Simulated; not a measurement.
Zinc-blende CuCl, treated with r²SCAN-D4 (PAW).

Settings: plane-wave cutoff 560 eV, 12×12×12 k mesh, Fermi–Dirac smearing 0.01 eV, no spin polarisation, scalar-relativistic PAW data made under PBE.

Energies at three volumes about the minimum:

```tsv
V (Å³/atom)	E − E_lowest (meV/atom)
18.562	1.47
18.940	0.00
19.319	1.35
```

Task: Fit a parabola by hand: where is the minimum, what lattice constant follows, and what is the bulk modulus?

Result: Slopes: (0.00 − 1.47)/(18.940 − 18.562) = -3.889 and (1.35 − 0.00)/(19.319 − 18.940) = 3.562 meV/Å³. Curvature E″ = 2 × (3.562 − (-3.889))/(19.319 − 18.562) = 19.686 meV/Å⁶. From the middle of the first interval, the slope vanishes at V0 = 18.7510 − (-3.889)/19.686 = 18.949 Å³/atom. B = V0 E″ = 18.949 × 19.686 meV/Å³ × 0.1602 GPa per meV/Å³ = 59.8 GPa. With 8 atoms in the cube, a = (8 × 18.949)^(1/3) = 5.332 Å. The full Birch–Murnaghan fit to all volumes gives V0 = 18.941 Å³/atom and B0 = 59.6 GPa.

Measured, for comparison: bulk modulus 38.1 GPa (temperature not stated, not corrected to a static lattice; as tabulated in Gopakumar et al. (2017), arXiv:1612.07068); lattice constant a 5.409 Å (low temperature, extrapolated to low temperature; as tabulated in arXiv:1206.3780). Computed (rounded) less measured: bulk modulus +56 %.
